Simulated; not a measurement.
Relaxed-ion elastic tensor of CaB6 in space group Pm-3m (No. 221; Ca on 1b, B on 6e) in GPa (Voigt order), PBE in a plane-wave PAW code; density 2.44 g/cm³, 10.20 Å³ per atom.

```
 430   8.8   8.8   0.0   0.0   0.0
 8.8   430   8.8   0.0   0.0   0.0
 8.8   8.8   430   0.0   0.0   0.0
 0.0   0.0   0.0  40.8   0.0   0.0
 0.0   0.0   0.0   0.0  40.8   0.0
 0.0   0.0   0.0   0.0   0.0  40.8
```

Question: Is the crystal mechanically stable?

Answer: Yes: the smallest eigenvalue of C is 40.8 GPa.

Question: Work out the Voigt, Reuss and Hill averages.

Answer: K_V = 149, K_R = 149, K_H = 149; G_V = 109, G_R = 60.2, G_H = 84.4 GPa.

Question: Give Young's modulus, Poisson's ratio, Pugh's ratio and the universal anisotropy index.

Answer: E = 9KG/(3K + G) = 213 GPa; ν = 0.26; K/G = 1.77 (near the Pugh limit of 1.75, no verdict); A_U = 5G_V/G_R + K_V/K_R − 6 = 4.03.

Question: Estimate the sound speeds and the Debye temperature.

Answer: v_l = √((K + 4G/3)/ρ) = 10300 m/s, v_t = √(G/ρ) = 5880 m/s, mean 6540 m/s; Θ = (h/k)(3n/4πV)^(1/3) v_m = 897 K.

Question: Give the Zener ratio and Young's modulus along [100], [110] and [111].

Answer: A = 2C44/(C11 − C12) = 0.19; 1/E = S11 − 2(S11 − S12 − S44/2)Γ with Γ = 0, 1/4, 1/3 gives 429, 137, 112 GPa.

Question: Solve the Christoffel equation for the three sound speeds along [100], [110], [111].

Answer: Eigenvalues of C_ijkl n_j n_l equal ρv². In km/s, slowest first: [100] 4.09, 4.09, 13.26; [110] 4.09, 9.28, 10.32; [111] 7.94, 7.94, 9.13.

Symmetry was held in the PBE relaxation. The measured gap is 1.00 eV (temperature not stated; as given in Zhigang Wu, D. J. Singh, R. E. Cohen, Physical Review B (2004), arXiv:cond-mat/0401246), which this level misses. As this level gives no gap, shear constants depend on the k-mesh and smearing (Fermi–Dirac, 0.1 eV here).

Potentials: the later of the program's two PAW sets.
